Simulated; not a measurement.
With the unnamed program at the LDA level (PAW), Nb in the bcc (W type) structure (Im-3m) relaxes to a = 3.248 Å.

Electronic character: metallic (no gap).

Measured, for comparison: a (Å) 3.294 [static lattice; 0 K; as given in Daniel Mejia-Rodriguez, S. B. Trickey, Physical review. B. (2018), arXiv:1807.09216] against 3.248. The calculation is for a static lattice.

The LDA relaxation kept the symmetry of its start. The run is not spin-polarised. Scalar-relativistic: spin–orbit coupling is off unless named, which matters more the heavier the elements.

Potentials: the earlier of the program's two PAW sets. The files were generated under PBE; for other functionals the program regenerates the frozen cores, and for LDA and PBEsol the local potential too.
